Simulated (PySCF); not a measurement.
# BCl at other levels of theory, part 2 of 2

PySCF 2.14.0; each run moves one setting of the base script, with the edits that it forces.

## (6) Geometry optimisation

Edit 4 changes step after the SCF: stability → optimize.

The input, input.py:

```python
from pyscf import gto, dft
from pyscf.geomopt.geometric_solver import optimize

mol = gto.M(
    atom='B 0 0 0; Cl 0 0 1.446',
    basis='3-21g',
    charge=0,
    spin=0,
    verbose=4,
)
mf = dft.UKS(mol, xc='mn15')
mf.kernel()
g = mf.nuc_grad_method()
g.grid_response = True
mol_eq = optimize(g.as_scanner(), maxsteps=30)
print('optimised geometry (angstrom)')
print(mol_eq.tostring('raw'))
print('orbital energies (hartree):', [e[max(0, n-3):n+3].round(4) for e, n in zip(mf.mo_energy, mol.nelec)])
```

On the command line:

```sh
> OMP_NUM_THREADS=1 python input.py
```

The log of the run:

```text
PySCF version 2.14.0

[INPUT] verbose = 4
[INPUT] num. atoms = 2
[INPUT] num. electrons = 22
[INPUT] charge = 0
[INPUT] spin (= nelec alpha-beta = 2S) = 0
[INPUT] symmetry False subgroup None
[INPUT] Mole.unit = angstrom
[INPUT] Symbol           X                Y                Z      unit          X                Y                Z       unit  Magmom
[INPUT]  1 B      0.000000000000   0.000000000000   0.000000000000 AA    0.000000000000   0.000000000000   0.000000000000 Bohr   0.0
[INPUT]  2 Cl     0.000000000000   0.000000000000   1.446000000000 AA    0.000000000000   0.000000000000   2.732543976121 Bohr   0.0

nuclear repulsion = 31.1065442103734
number of shells = 12
number of NR pGTOs = 42
number of NR cGTOs = 22
basis = 3-21g
ecp = {}

******** <class 'pyscf.dft.uks.UKS'> ********
method = UKS
initial guess = minao
damping factor = 0
level_shift factor = 0
DIIS = <class 'pyscf.scf.diis.CDIIS'>
diis_start_cycle = 1
diis_space = 8
diis_damp = 0
SCF conv_tol = 1e-09
SCF conv_tol_grad = None
SCF max_cycles = 50
direct_scf = True
direct_scf_tol = 1e-13
number electrons alpha = 11  beta = 11
XC library pyscf.dft.libxc version 7.0.0
    S. Lehtola, C. Steigemann, M. J.T. Oliveira, and M. A.L. Marques.,  SoftwareX 7, 1–5 (2018)
XC functionals = mn15
    H. S. Yu, X. He, S. L. Li, and D. G. Truhlar.,  Chem. Sci. 7, 5032-5051 (2016)
    H. S. Yu, X. He, S. L. Li, and D. G. Truhlar.,  Chem. Sci. 7, 5032-5051 (2016)
radial grids:
    Treutler-Ahlrichs [JCP 102, 346 (1995); DOI:10.1063/1.469408] (M4) radial grids

becke partition: Becke, JCP 88, 2547 (1988); DOI:10.1063/1.454033
pruning grids: <function nwchem_prune>
grids dens level: 3
symmetrized grids: False
atomic radii adjust function: <function treutler_atomic_radii_adjust>
small_rho_cutoff = 0
Set gradient conv threshold to 3.16228e-05
tot grids = 32928
init E= -482.303739763937
[... the frontier-level lines of each cycle are left out ...]
cycle= 1 E= -482.132553708067  delta_E= 0.171  |g|= 0.102  |ddm|= 1.28
cycle= 2 E= -482.136947682629  delta_E= -0.00439  |g|= 0.0809  |ddm|= 0.448
cycle= 3 E= -482.140576967172  delta_E= -0.00363  |g|= 0.0143  |ddm|= 0.143
cycle= 4 E= -482.140694945758  delta_E= -0.000118  |g|= 0.00123  |ddm|= 0.0192
cycle= 5 E= -482.14069608877  delta_E= -1.14e-06  |g|= 0.000333  |ddm|= 0.00317
cycle= 6 E= -482.140696175026  delta_E= -8.63e-08  |g|= 1.52e-05  |ddm|= 0.0011
cycle= 7 E= -482.140696175353  delta_E= -3.27e-10  |g|= 1.86e-06  |ddm|= 0.000123
Extra cycle  E= -482.140696175359  delta_E= -6.03e-12  |g|= 9.29e-07  |ddm|= 1.9e-05
converged SCF energy = -482.140696175359  <S^2> = 4.8352433e-12  2S+1 = 1
Create scanner for <class 'pyscf.grad.uks.Gradients'>
Create scanner for <class 'pyscf.dft.uks.UKS'>
input.py

Current date and time:

#|     Arguments passed to driver run_optimizer():      |#
logIni                    <dir>
maxiter                   30
----------------------------------------------------------
Custom engine selected.
Bonds will be generated from interatomic distances less than 1.20 times sum of covalent radii
6 internal coordinates being used (instead of 6 Cartesians)
Internal coordinate system (atoms numbered from 1):
Distance 1-2
Translation-X 1-2
Translation-Y 1-2
Translation-Z 1-2
Rotation-A 1-2
Rotation-B 1-2
Rotation-C 1-2
> ===== Optimization Info: ====
> Job type: Energy minimization
> Maximum number of optimization cycles: 30
> Initial / maximum trust radius (Angstrom): 0.100 / 0.300
> Convergence Criteria:
> Will converge when all 5 criteria are reached:
>  |Delta-E| < 1.00e-06
>  RMS-Grad  < 3.00e-04
>  Max-Grad  < 4.50e-04
>  RMS-Disp  < 1.20e-03
>  Max-Disp  < 1.80e-03
> === End Optimization Info ===

Geometry optimization cycle 1
Cartesian coordinates (Angstrom)
 Atom        New coordinates             dX        dY        dZ
   B   0.000000   0.000000   0.000000    0.000000  0.000000  0.000000
  Cl   0.000000   0.000000   1.446000    0.000000  0.000000  0.000000

WARN: Mole.unit (angstrom) is changed to Bohr

New geometry
   1 B      0.000000000000   0.000000000000   0.000000000000 AA    0.000000000000   0.000000000000   0.000000000000 Bohr
   2 Cl     0.000000000000   0.000000000000   1.446000000000 AA    0.000000000000   0.000000000000   2.732543976121 Bohr

******** <class 'pyscf.scf.hf.UKS_Scanner'> ********
method = UKS_Scanner
initial guess = minao
damping factor = 0
level_shift factor = 0
DIIS = <class 'pyscf.scf.diis.CDIIS'>
diis_start_cycle = 1
diis_space = 8
diis_damp = 0
SCF conv_tol = 1e-09
SCF conv_tol_grad = None
SCF max_cycles = 50
direct_scf = True
direct_scf_tol = 1e-13
number electrons alpha = 11  beta = 11
XC library pyscf.dft.libxc version 7.0.0
    S. Lehtola, C. Steigemann, M. J.T. Oliveira, and M. A.L. Marques.,  SoftwareX 7, 1–5 (2018)
XC functionals = mn15
    H. S. Yu, X. He, S. L. Li, and D. G. Truhlar.,  Chem. Sci. 7, 5032-5051 (2016)
    H. S. Yu, X. He, S. L. Li, and D. G. Truhlar.,  Chem. Sci. 7, 5032-5051 (2016)
radial grids:
    Treutler-Ahlrichs [JCP 102, 346 (1995); DOI:10.1063/1.469408] (M4) radial grids

becke partition: Becke, JCP 88, 2547 (1988); DOI:10.1063/1.454033
pruning grids: <function nwchem_prune>
grids dens level: 3
symmetrized grids: False
atomic radii adjust function: <function treutler_atomic_radii_adjust>
small_rho_cutoff = 0
Set gradient conv threshold to 3.16228e-05
tot grids = 32928
init E= -482.140696175359
cycle= 1 E= -482.14069617536  delta_E= -9.09e-13  |g|= 8.17e-07  |ddm|= 6.12e-06
Extra cycle  E= -482.14069617536  delta_E=    0  |g|= 8.22e-07  |ddm|= 2.96e-06
converged SCF energy = -482.14069617536  <S^2> = 7.8159701e-14  2S+1 = 1

******** <class 'pyscf.grad.rhf.Gradients_Scanner'> for <class 'pyscf.scf.hf.UKS_Scanner'> ********
unit = Eh/Bohr
grid_response = True
--------------- UKS_Scanner gradients ---------------
         x                y                z
0 B     0.0000000000     0.0000000000     0.2878466567
1 Cl    -0.0000000000    -0.0000000000    -0.2878466567
----------------------------------------------
cycle 1: E = -482.140696175  dE = -482.141  norm(grad) = 0.407077
Step    0 : Gradient = 2.878e-01/2.878e-01 (rms/max) Energy = -482.1406961754
Hessian Eigenvalues: 5.00000e-02 5.00000e-02 5.00000e-02 ... 5.00000e-02 5.00000e-02 9.77479e-01

Geometry optimization cycle 2
Cartesian coordinates (Angstrom)
 Atom        New coordinates             dX        dY        dZ
   B  -0.000000  -0.000000  -0.077916   -0.000000 -0.000000 -0.077916
  Cl   0.000000   0.000000   1.523916    0.000000  0.000000  0.077916
New geometry
   1 B     -0.000000000000  -0.000000000000  -0.077915694582 AA   -0.000000000000  -0.000000000000  -0.147239323565 Bohr
[... 209 lines left out ...]
radial grids:
    Treutler-Ahlrichs [JCP 102, 346 (1995); DOI:10.1063/1.469408] (M4) radial grids

becke partition: Becke, JCP 88, 2547 (1988); DOI:10.1063/1.454033
pruning grids: <function nwchem_prune>
grids dens level: 3
symmetrized grids: False
atomic radii adjust function: <function treutler_atomic_radii_adjust>
small_rho_cutoff = 0
Set gradient conv threshold to 3.16228e-05
tot grids = 32928
init E= -482.189362279102
cycle= 1 E= -482.206397183905  delta_E= -0.017  |g|= 0.0146  |ddm|= 0.0418
cycle= 2 E= -482.206326818881  delta_E= 7.04e-05  |g|= 0.0189  |ddm|= 0.0555
cycle= 3 E= -482.206553615325  delta_E= -0.000227  |g|= 0.000404  |ddm|= 0.0236
cycle= 4 E= -482.206553734316  delta_E= -1.19e-07  |g|= 4.34e-05  |ddm|= 0.000703
cycle= 5 E= -482.206553735965  delta_E= -1.65e-09  |g|= 9.51e-06  |ddm|= 0.00014
cycle= 6 E= -482.206553736041  delta_E= -7.59e-11  |g|= 1.67e-06  |ddm|= 1.89e-05
Extra cycle  E= -482.206553736042  delta_E= -2.84e-13  |g|= 1.68e-06  |ddm|= 6.04e-06
converged SCF energy = -482.206553736042  <S^2> = -7.1054274e-15  2S+1 = 1

******** <class 'pyscf.grad.rhf.Gradients_Scanner'> for <class 'pyscf.scf.hf.UKS_Scanner'> ********
unit = Eh/Bohr
grid_response = True
--------------- UKS_Scanner gradients ---------------
         x                y                z
0 B     0.0000000000     0.0000000000     0.0032475957
1 Cl    -0.0000000000    -0.0000000000    -0.0032475957
----------------------------------------------
cycle 5: E = -482.206553736  dE = -0.000472443  norm(grad) = 0.00459279
Step    4 : Displace = 1.499e-02/1.499e-02 (rms/max) Trust = 2.828e-01 (+) Grad = 3.248e-03/3.248e-03 (rms/max) E (change) = -482.2065537360 (-4.724e-04) Quality = 1.214
Hessian Eigenvalues: 5.00000e-02 5.00000e-02 5.00000e-02 ... 5.00000e-02 5.00000e-02 1.85126e-01

Geometry optimization cycle 6
Cartesian coordinates (Angstrom)
 Atom        New coordinates             dX        dY        dZ
   B  -0.000000  -0.000000  -0.167401   -0.000000 -0.000000 -0.004642
  Cl   0.000000   0.000000   1.613401    0.000000  0.000000  0.004642
New geometry
   1 B     -0.000000000000  -0.000000000000  -0.167400843635 AA   -0.000000000000  -0.000000000000  -0.316341747492 Bohr
   2 Cl     0.000000000000   0.000000000000   1.613400843636 AA    0.000000000000   0.000000000000   3.048885723615 Bohr

******** <class 'pyscf.scf.hf.UKS_Scanner'> ********
method = UKS_Scanner
initial guess = minao
damping factor = 0
level_shift factor = 0
DIIS = <class 'pyscf.scf.diis.CDIIS'>
diis_start_cycle = 1
diis_space = 8
diis_damp = 0
SCF conv_tol = 1e-09
SCF conv_tol_grad = None
SCF max_cycles = 50
direct_scf = True
direct_scf_tol = 1e-13
number electrons alpha = 11  beta = 11
XC library pyscf.dft.libxc version 7.0.0
    S. Lehtola, C. Steigemann, M. J.T. Oliveira, and M. A.L. Marques.,  SoftwareX 7, 1–5 (2018)
XC functionals = mn15
    H. S. Yu, X. He, S. L. Li, and D. G. Truhlar.,  Chem. Sci. 7, 5032-5051 (2016)
    H. S. Yu, X. He, S. L. Li, and D. G. Truhlar.,  Chem. Sci. 7, 5032-5051 (2016)
radial grids:
    Treutler-Ahlrichs [JCP 102, 346 (1995); DOI:10.1063/1.469408] (M4) radial grids

becke partition: Becke, JCP 88, 2547 (1988); DOI:10.1063/1.454033
pruning grids: <function nwchem_prune>
grids dens level: 3
symmetrized grids: False
atomic radii adjust function: <function treutler_atomic_radii_adjust>
small_rho_cutoff = 0
Set gradient conv threshold to 3.16228e-05
tot grids = 32928
init E= -482.201412380671
cycle= 1 E= -482.206570743295  delta_E= -0.00516  |g|= 0.00441  |ddm|= 0.0126
cycle= 2 E= -482.206564344407  delta_E= 6.4e-06  |g|= 0.00572  |ddm|= 0.0167
cycle= 3 E= -482.206585090777  delta_E= -2.07e-05  |g|= 0.000126  |ddm|= 0.00715
cycle= 4 E= -482.206585102433  delta_E= -1.17e-08  |g|= 1.46e-05  |ddm|= 0.000227
cycle= 5 E= -482.206585102616  delta_E= -1.84e-10  |g|= 2.93e-06  |ddm|= 4.49e-05
Extra cycle  E= -482.206585102623  delta_E= -6.88e-12  |g|= 1.04e-06  |ddm|= 7.06e-06
converged SCF energy = -482.206585102623  <S^2> = -5.3290705e-15  2S+1 = 1

******** <class 'pyscf.grad.rhf.Gradients_Scanner'> for <class 'pyscf.scf.hf.UKS_Scanner'> ********
unit = Eh/Bohr
grid_response = True
--------------- UKS_Scanner gradients ---------------
         x                y                z
0 B     0.0000000000     0.0000000000     0.0003530600
1 Cl    -0.0000000000    -0.0000000000    -0.0003530600
----------------------------------------------
cycle 6: E = -482.206585103  dE = -3.13666e-05  norm(grad) = 0.000499302
Step    5 : Displace = 4.642e-03/4.642e-03 (rms/max) Trust = 3.000e-01 (+) Grad = 3.531e-04/3.531e-04 (rms/max) E (change) = -482.2065851026 (-3.137e-05) Quality = 1.101
Hessian Eigenvalues: 5.00000e-02 5.00000e-02 5.00000e-02 ... 5.00000e-02 5.00000e-02 1.65000e-01

Geometry optimization cycle 7
Cartesian coordinates (Angstrom)
 Atom        New coordinates             dX        dY        dZ
   B  -0.000000  -0.000000  -0.167967   -0.000000 -0.000000 -0.000566
  Cl   0.000000   0.000000   1.613967    0.000000  0.000000  0.000566
New geometry
   1 B     -0.000000000000  -0.000000000000  -0.167966999114 AA   -0.000000000000  -0.000000000000  -0.317411626290 Bohr
   2 Cl     0.000000000000   0.000000000000   1.613966999114 AA    0.000000000000   0.000000000000   3.049955602412 Bohr

******** <class 'pyscf.scf.hf.UKS_Scanner'> ********
method = UKS_Scanner
initial guess = minao
damping factor = 0
level_shift factor = 0
DIIS = <class 'pyscf.scf.diis.CDIIS'>
diis_start_cycle = 1
diis_space = 8
diis_damp = 0
SCF conv_tol = 1e-09
SCF conv_tol_grad = None
SCF max_cycles = 50
direct_scf = True
direct_scf_tol = 1e-13
number electrons alpha = 11  beta = 11
XC library pyscf.dft.libxc version 7.0.0
    S. Lehtola, C. Steigemann, M. J.T. Oliveira, and M. A.L. Marques.,  SoftwareX 7, 1–5 (2018)
XC functionals = mn15
    H. S. Yu, X. He, S. L. Li, and D. G. Truhlar.,  Chem. Sci. 7, 5032-5051 (2016)
    H. S. Yu, X. He, S. L. Li, and D. G. Truhlar.,  Chem. Sci. 7, 5032-5051 (2016)
radial grids:
    Treutler-Ahlrichs [JCP 102, 346 (1995); DOI:10.1063/1.469408] (M4) radial grids

becke partition: Becke, JCP 88, 2547 (1988); DOI:10.1063/1.454033
pruning grids: <function nwchem_prune>
grids dens level: 3
symmetrized grids: False
atomic radii adjust function: <function treutler_atomic_radii_adjust>
small_rho_cutoff = 0
Set gradient conv threshold to 3.16228e-05
tot grids = 32928
init E= -482.205959092367
cycle= 1 E= -482.206585280239  delta_E= -0.000626  |g|= 0.000534  |ddm|= 0.00153
cycle= 2 E= -482.206585187688  delta_E= 9.26e-08  |g|= 0.00069  |ddm|= 0.00202
cycle= 3 E= -482.206585490409  delta_E= -3.03e-07  |g|= 1.53e-05  |ddm|= 0.000865
cycle= 4 E= -482.206585490582  delta_E= -1.73e-10  |g|= 1.82e-06  |ddm|= 2.79e-05
Extra cycle  E= -482.206585490584  delta_E= -1.59e-12  |g|= 1.23e-06  |ddm|= 6.85e-06
converged SCF energy = -482.206585490584  <S^2> = 0  2S+1 = 1

******** <class 'pyscf.grad.rhf.Gradients_Scanner'> for <class 'pyscf.scf.hf.UKS_Scanner'> ********
unit = Eh/Bohr
grid_response = True
--------------- UKS_Scanner gradients ---------------
         x                y                z
0 B     0.0000000000    -0.0000000000     0.0000095741
1 Cl    -0.0000000000     0.0000000000    -0.0000095741
----------------------------------------------
cycle 7: E = -482.206585491  dE = -3.8796e-07  norm(grad) = 1.35399e-05
Step    6 : Displace = 5.662e-04/5.662e-04 (rms/max) Trust = 3.000e-01 (=) Grad = 9.574e-06/9.574e-06 (rms/max) E (change) = -482.2065854906 (-3.880e-07) Quality = 1.027
Hessian Eigenvalues: 5.00000e-02 5.00000e-02 5.00000e-02 ... 5.00000e-02 5.00000e-02 1.65000e-01
Converged! =D

    #| If this code has benefited your research, please support us by citing: |#
    #| Wang, L.-P.; Song, C.C. (2016) "Geometry optimization made simple with |#
    #| translation and rotation coordinates", J. Chem, Phys. 144, 214108.     |#
    #|                                     |#
optimised geometry (angstrom)
B          -0.00000000       -0.00000000       -0.16796700
Cl          0.00000000        0.00000000        1.61396700
orbital energies (hartree): [array([-0.4848, -0.4848, -0.2585,  0.0017,  0.0017,  0.2262]), array([-0.4848, -0.4848, -0.2585,  0.0017,  0.0017,  0.2262])]
```

It took 9.3 s on 1 thread of Arm Neoverse V1, shared host.

Outcome: at the starting geometry E(SCF) = -482.140696 Eh (no change), 7 cycles, optimised bond 1.782 Å in 7 steps; the optimisation lowers the energy by 1.793 eV.

Along the way:

```tsv
step	energy from step 1 (hartree)
1	0.000000
2	-0.052509
3	-0.062027
4	-0.065385
5	-0.065858
6	-0.065889
7	-0.065889
```

The bond:

```tsv
bond	before (Å)	after (Å)	change (Å)
B1–Cl2	1.446	1.782	+0.336
```

## (7) All runs together

This closing draws on all 2 parts.

```tsv
run	E(SCF) (hartree)	from base (eV)	cycles	gap (eV)	SCF dipole (D)	after the SCF
base	-482.140696	0	7	7.08	2.20	stable
EOM-EE (UHF)	-481.702318	not comparable	9	12.63	2.05	CCSD correlation -3.005 eV, first root 2.45 eV
camb3lyp	-482.535969	not comparable	8	8.43	2.33	stable
CCSD(T) (UHF)	-481.702318	not comparable	9	12.63	2.05	CCSD(T) correlation -2.962 eV, core frozen
geometry optimisation	-482.140696	0.0000	7	7.08	n/a	bond 1.782 Å, -1.793 eV
```

SCF columns refer to the geometry typed in the script.

Wall time on 1 thread of Arm Neoverse V1, shared host, start-up included: base 6.6 s; EOM-EE (UHF) 2.2 s; camb3lyp 4.1 s; CCSD(T) (UHF) 0.86 s; geometry optimisation 9.3 s.

What this shows: A lower total energy from another functional means nothing by itself.
